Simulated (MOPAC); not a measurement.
A run for MOPAC: PM3 on CH4O (SMILES CO).

```
PM3 1SCF PRECISE CHARGE=0 THREADS=1
CH4O

C      0.31074965 1    -0.56004906 1     0.25018440 1
O     -0.37327765 1     0.62179877 1     0.66300075 1
H      0.85708018 1    -0.40363939 1    -0.68452736 1
H     -0.45096744 1    -1.31991489 1     0.08286835 1
H      1.00265746 1    -0.91502922 1     1.01962444 1
H      0.27898971 1     1.31903466 1     0.78971361 1
```

Output:

```
*******************************************************************************
 **                                                                           **
 **                              MOPAC v23.2.5                                **
 **                                                                           **
 *******************************************************************************
 ** MOPAC's Digital Object Identifier: https://doi.org/10.5281/zenodo.6511958 **
 **                                                                           **
 ** Please cite the open-source release paper for use of this MOPAC version:  **
 ** J. E. Moussa and J. J. P. Stewart (2026)                                  **
 ** MOPAC: An open-source semiempirical molecular orbital program             **
 ** J. Open Source Softw., 11(119), 8025, https://doi.org/10.21105/joss.08025 **
 *******************************************************************************

                              PM3 CALCULATION RESULTS

 *******************************************************************************
 *  PM3        - The PM3 Hamiltonian to be used
 *
 *
 *
 *                 CHARGE ON SYSTEM = 0
 *
 *
 *
 *  PRECISE    - TIGHTER CRITERIA TO BE USED
 *  1SCF       - DO 1 SCF AND THEN STOP
 *  THREADS=1  - MULTI-THREADING NOT USED
 *  T=         - A TIME OF 172800.0 SECONDS REQUESTED
 *  DUMP=N     - RESTART FILE WRITTEN EVERY 7200.0 SECONDS REQUESTED
 *******************************************************************************
PM3 1SCF PRECISE CHARGE=0 THREADS=1
 CH4O

   ATOM   CHEMICAL          X               Y               Z
  NUMBER   SYMBOL      (ANGSTROMS)     (ANGSTROMS)     (ANGSTROMS)

     1       C          0.31074965  *  -0.56004906  *   0.25018440  *
     2       O         -0.37327765  *   0.62179877  *   0.66300075  *
     3       H          0.85708018  *  -0.40363939  *  -0.68452736  *
     4       H         -0.45096744  *  -1.31991489  *   0.08286835  *
     5       H          1.00265746  *  -0.91502922  *   1.01962444  *
     6       H          0.27898971  *   1.31903466  *   0.78971361  *



          CARTESIAN COORDINATES

    NO.       ATOM           X           Y           Z

     1         C          0.3107     -0.5600      0.2502
     2         O         -0.3733      0.6218      0.6630
     3         H          0.8571     -0.4036     -0.6845
     4         H         -0.4510     -1.3199      0.0829
     5         H          1.0027     -0.9150      1.0196
     6         H          0.2790      1.3190      0.7897

  H: (PM3): J. J. P. STEWART, J. COMP. CHEM. 10, 209 (1989).
  C: (PM3): J. J. P. STEWART, J. COMP. CHEM. 10, 209 (1989).
  O: (PM3): J. J. P. STEWART, J. COMP. CHEM. 10, 209 (1989).

           Empirical Formula: C H4 O  =     6 atoms



      MOLECULAR POINT GROUP   :   Cs


      RHF CALCULATION, NO. OF DOUBLY OCCUPIED LEVELS = 7


 -------------------------------------------------------------------------------
 PM3 1SCF PRECISE CHARGE=0 THREADS=1
 CH4O



     1SCF WAS SPECIFIED, SO BFGS WAS NOT USED
     SCF FIELD WAS ACHIEVED


                              PM3 CALCULATION
                                                       MOPAC v23.2.5 Linux




          FINAL HEAT OF FORMATION =        -51.12244 KCAL/MOL =    -213.89629 KJ/MOL


          COSMO AREA              =         66.20 SQUARE ANGSTROMS
          COSMO VOLUME            =         47.37 CUBIC ANGSTROMS

          IONIZATION POTENTIAL    =         11.215138 EV
          HOMO LUMO ENERGIES (EV) =        -11.215  3.385
          NO. OF FILLED LEVELS    =          7
          MOLECULAR WEIGHT        =         32.0420         POINT GROUP:  Cs

          MOLECULAR DIMENSIONS (Angstroms)

            Atom       Atom       Distance
            H     6    H     4     2.82781
            O     2    H     3     1.85154
            H     3    H     5     1.56015


          SCF CALCULATIONS        =          1





   ATOM   CHEMICAL          X               Y               Z
  NUMBER   SYMBOL      (ANGSTROMS)     (ANGSTROMS)     (ANGSTROMS)

     1       C          0.31074965  *  -0.56004906  *   0.25018440  *
     2       O         -0.37327765  *   0.62179877  *   0.66300075  *
     3       H          0.85708018  *  -0.40363939  *  -0.68452736  *
     4       H         -0.45096744  *  -1.31991489  *   0.08286835  *
     5       H          1.00265746  *  -0.91502922  *   1.01962444  *
     6       H          0.27898971  *   1.31903466  *   0.78971361  *

                             CARTESIAN COORDINATES

   1    C        0.310749650    -0.560049060     0.250184400
   2    O       -0.373277650     0.621798770     0.663000750
   3    H        0.857080180    -0.403639390    -0.684527360
   4    H       -0.450967440    -1.319914890     0.082868350
   5    H        1.002657460    -0.915029220     1.019624440
   6    H        0.278989710     1.319034660     0.789713610


           Empirical Formula: C H4 O  =     6 atoms



      MOLECULAR POINT GROUP   :   Cs


                  EIGENVALUES
 -37.59693 -26.61339 -17.73680 -15.38756 -15.37063 -12.53985 -11.21514   3.38457
   3.84652   4.23630   4.38000   5.51323


              NET ATOMIC CHARGES AND DIPOLE CONTRIBUTIONS

  ATOM NO.   TYPE          CHARGE      No. of ELECS.   s-Pop       p-Pop
    1          C           0.069988        3.9300     1.12634     2.80368
    2          O          -0.315206        6.3152     1.81677     4.49843
    3          H           0.010155        0.9898     0.98984
    4          H           0.041085        0.9589     0.95891
    5          H           0.011251        0.9887     0.98875
    6          H           0.182726        0.8173     0.81727
 DIPOLE           X         Y         Z       TOTAL
 POINT-CHG.     0.921    -0.302    -0.189     0.988
 HYBRID         0.595     0.175    -0.019     0.621
 SUM            1.517    -0.127    -0.207     1.536


          ATOMIC ORBITAL ELECTRON POPULATIONS

     Atom    s        px        py        pz
    1  C   1.12634   0.95892   0.88663   0.95813
    2  O   1.81677   1.36611   1.21923   1.91309
    3  H   0.98984
    4  H   0.95891
    5  H   0.98875
    6  H   0.81727

 **********************
 *                    *
 * JOB ENDED NORMALLY *
 *                    *
 **********************




 == MOPAC DONE ==
```

The run finished.

Cost: very roughly 0.020 core-seconds.
